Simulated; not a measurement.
# SiH (quartet): trial inputs and their diagnosis at distance Si1–H2 = 5.117 Å

2 inputs are run for SiH (quartet) as typed; the log has to tell whether the result can be used and what must change.

Computed with an electronic-structure code, Gaussian basis. Level: the settings change from run to run.

**1. What is computed**

The geometry derives from a PBE0/def2-TZVP stationary point (not a proven minimum). One bond is set to the value named and the two fragments are kept rigid.

2 atoms, charge 0, spin multiplicity 4.

Atoms are counted from 1 here; the program's logs count them from 0.

No contacts short enough for the rule that draws bonds.

**2. Attempt 1**

File in.yaml:

```yaml
crystal:
  periodic: [false, false, false]
  atoms:
    - {symbol: Si, position_ang: [0.000000, 0.000000, 0.000000]}
    - {symbol: H, position_ang: [0.000000, 0.000000, 5.117000]}
basis:
  gaussian: {orbitals: cc-pVTZ}
magnetization: {spin_polarized: true, initial_magnetization: 4}
correlation: {method: ccsd, electrons: outside_noble_gas}
output: {forces: true}
```

Started as:

```console
dft run in.yaml --threads 1 --pin off --events-out ev --progress --plain --max-ram 2393MiB
```

The log of the run:

```text
Error: a molecule whose nuclei and cores have a total charge of 15 cannot have a net charge of 0 together with 4 unpaired electrons
```

It took 0.03 s on 1 thread of Arm Neoverse V1, shared host.

**Diagnosis.** The run was refused. The number of unpaired electrons doesn't fit the electron count. Fix: make charge and initial_magnetization agree.

**3. Attempt 2**

File in.yaml:

```yaml
crystal:
  periodic: [false, false, false]
  atoms:
    - {symbol: Si, position_ang: [0.000000, 0.000000, 0.000000]}
    - {symbol: H, position_ang: [0.000000, 0.000000, 5.117000]}
basis:
  gaussian: {orbitals: def2-mTZVP}
magnetization: {spin_polarized: false, initial_magnetization: 3}
hamiltonian: {xc: {name: PBE}}
correlation: {method: ccsdt_q, electrons: all}
output: {forces: true}
```

Launched as before.

The log of the run:

```text
Functional definition: PBE
  name "PBE"
  cite "Perdew, Burke & Ernzerhof, Phys. Rev. Lett. 77, 3865 (1996) doi:10.1103/PhysRevLett.77.3865"
  parent pbe
  parameter kappa = 0.804
  parameter beta = 0.06672455060314922
  exchange = pbe_x(kappa = kappa, mu = beta*pi^2/3)
  correlation = pbe_c(beta = beta)
333 factors; integrals over basis functions are off by at most 4.8e-8 eV
mean field evaluation 1: about -7883.6111 eV, gradient 3.4e0 eV
mean field evaluation 2: about -7883.6106 eV, gradient 3.4e0 eV
mean field evaluation 4: about -7873.5196 eV, gradient 7.9e0 eV
mean field evaluation 8: about -7883.6810 eV, gradient 5.2e-2 eV
mean field evaluation 16: about -7883.6810 eV, gradient 1.7e-3 eV
mean field evaluation 32: about -7883.6809 eV, gradient 2.4e-1 eV
mean field evaluation 64: about -7883.6811 eV, gradient 5.0e-10 eV
mean field evaluation 96: about -7883.6804 eV, gradient 7.2e-6 eV
mean field evaluation 128: about -7883.6805 eV, gradient 3.3e-2 eV
mean field evaluation 160: about -7883.6804 eV, gradient 6.7e-4 eV
mean field evaluation 192: about -7883.6804 eV, gradient 1.9e-5 eV
mean field -7883.68107608 eV, -289.7199357948 hartree, gradient 5.0e-10 eV, S^2 3.750000; 11 other end points of the search recorded, 0 dependent functions left out
mean field evaluation 224: about -7873.5718 eV, gradient 4.9e-2 eV
mean field evaluation 256: about -7873.5716 eV, gradient 2.3e-2 eV
reference -7873.36301021 eV, -289.3407538680 hartree; 9, 6 occupied and 16, 19 virtual orbitals, 333 factors
second order -2.09317609 eV of doubles, -0.17802746 eV of singles
cycle   1  -2.49852896 eV  change   -2.3e-1 eV  update   4.7e-2
cycle   2  -2.67568429 eV  change   -1.8e-1 eV  update   2.0e-2
cycle   3  -2.67087457 eV  change    4.8e-3 eV  update   4.5e-3
cycle   4  -2.67383160 eV  change   -3.0e-3 eV  update   1.7e-3
cycle   5  -2.67390709 eV  change   -7.5e-5 eV  update   2.7e-4
cycle   6  -2.67378112 eV  change    1.3e-4 eV  update   6.5e-5
cycle   7  -2.67377287 eV  change    8.2e-6 eV  update   4.0e-5
cycle   8  -2.67378513 eV  change   -1.2e-5 eV  update   3.7e-5
cycle   9  -2.67378115 eV  change    4.0e-6 eV  update   3.6e-5
cycle  10  -2.67378149 eV  change   -3.4e-7 eV  update   3.6e-5
cycle  11  -2.67378133 eV  change    1.6e-7 eV  update   3.6e-5
cycle  12  -2.67378311 eV  change   -1.8e-6 eV  update   3.6e-5
cycle  13  -2.67378304 eV  change    6.7e-8 eV  update   3.6e-5
cycle  14  -2.67378144 eV  change    1.6e-6 eV  update   3.6e-5
cycle  15  -2.67378621 eV  change   -4.8e-6 eV  update   3.6e-5
cycle  16  -2.67383150 eV  change   -4.5e-5 eV  update   3.6e-5
cycle  17  -2.67383277 eV  change   -1.3e-6 eV  update   4.0e-5
cycle  18  -2.67385054 eV  change   -1.8e-5 eV  update   4.0e-5
cycle  19  -2.67390838 eV  change   -5.8e-5 eV  update   4.8e-5
cycle   1  -2.67387164 eV  update   1.1e-4
cycle   2  -2.67381405 eV  change    5.8e-5 eV  update   5.1e-5
cycle   3  -2.67380971 eV  change    4.3e-6 eV  update   3.0e-5
cycle   4  -2.67380886 eV  change    8.5e-7 eV  update   2.9e-5
cycle   5  -2.67380870 eV  change    1.6e-7 eV  update   2.9e-5
cycle   6  -2.67380836 eV  change    3.4e-7 eV  update   2.9e-5
cycle   7  -2.67380838 eV  change   -1.8e-8 eV  update   2.9e-5
cycle   8  -2.67380893 eV  change   -5.6e-7 eV  update   2.9e-5
cycle   9  -2.67381026 eV  change   -1.3e-6 eV  update   2.9e-5
cycle  10  -2.67381074 eV  change   -4.8e-7 eV  update   2.9e-5
cycle  11  -2.67381016 eV  change    5.8e-7 eV  update   2.9e-5
cycle  12  -2.67380844 eV  change    1.7e-6 eV  update   2.9e-5
cycle  13  -2.67383577 eV  change   -2.7e-5 eV  update   2.8e-5
cycle  14  -2.67384473 eV  change   -9.0e-6 eV  update   2.9e-5
cycle  15  -2.67384005 eV  change    4.7e-6 eV  update   3.0e-5
cycle  16  -2.67392708 eV  change   -8.7e-5 eV  update   2.8e-5
cycle  17  -2.67410540 eV  change   -1.8e-4 eV  update   5.9e-5
cycle  18  -2.67415767 eV  change   -5.2e-5 eV  update   1.5e-4
cycle  19  -2.67411779 eV  change    4.0e-5 eV  update   1.9e-4
cycle  20  -2.67411939 eV  change   -1.6e-6 eV  update   1.6e-4
cycle  21  -2.67412240 eV  change   -3.0e-6 eV  update   1.7e-4
cycle  22  -2.67386430 eV  change    2.6e-4 eV  update   1.7e-4
cycle  23  -2.67437138 eV  change   -5.1e-4 eV  update   3.3e-5
cycle  24  -2.67413240 eV  change    2.4e-4 eV  update   3.0e-4
cycle  25  -2.67391848 eV  change    2.1e-4 eV  update   1.7e-4
cycle  26  -2.67411625 eV  change   -2.0e-4 eV  update   5.1e-5
cycle  27  -2.67387335 eV  change    2.4e-4 eV  update   1.5e-4
cycle  28  -2.67498681 eV  change   -1.1e-3 eV  update   1.8e-5
cycle  29  -2.67318266 eV  change    1.8e-3 eV  update   6.4e-4
cycle  30  -2.67360601 eV  change   -4.2e-4 eV  update   4.0e-4
cycle  31  -2.67424099 eV  change   -6.3e-4 eV  update   1.6e-4
cycle  32  -2.67356430 eV  change    6.8e-4 eV  update   2.0e-4
cycle  33  -2.67436828 eV  change   -8.0e-4 eV  update   2.0e-4
cycle  34  -2.67376838 eV  change    6.0e-4 eV  update   2.7e-4
cycle  35  -2.67389198 eV  change   -1.2e-4 eV  update   7.7e-5
cycle  36  -2.67390859 eV  change   -1.7e-5 eV  update   6.6e-6
cycle  37  -2.67392132 eV  change   -1.3e-5 eV  update   1.8e-6
cycle  38  -2.67390562 eV  change    1.6e-5 eV  update   8.8e-6
cycle  39  -2.67390440 eV  change    1.2e-6 eV  update   1.6e-7
cycle  40  -2.67390635 eV  change   -2.0e-6 eV  update   7.3e-7
cycle  41  -2.67390556 eV  change    7.9e-7 eV  update   4.0e-7
cycle  42  -2.67390570 eV  change   -1.4e-7 eV  update   7.0e-8
cycle  43  -2.67390572 eV  change   -2.1e-8 eV  update   9.8e-9
cycle  44  -2.67390568 eV  change    3.7e-8 eV  update   2.1e-8
cycle  45  -2.67390568 eV  change    1.6e-9 eV  update   1.2e-9
perturbative correction -0.00062213 eV, -0.0000228629 hartree
the calculation of the forces begins
```

Wall time 2.4 min (1 thread of Arm Neoverse V1, shared host).

Diagnosis: The run was cut at its time limit. It needs more time than it was given. Cure: a longer limit or a lower level.

**4. Summary**

| attempt | level | ended | cause | time |
| --- | --- | --- | --- | --- |
| 1 | CCSD on UHF/cc-pVTZ | refused | the number of unpaired electrons doesn't fit the electron count | 0.03 s |
| 2 | CCSDT(Q)/def2-mTZVP | cut at its time limit | it needs more time than it was given | 2.4 min |

1 refused, 1 cut at its time limit.
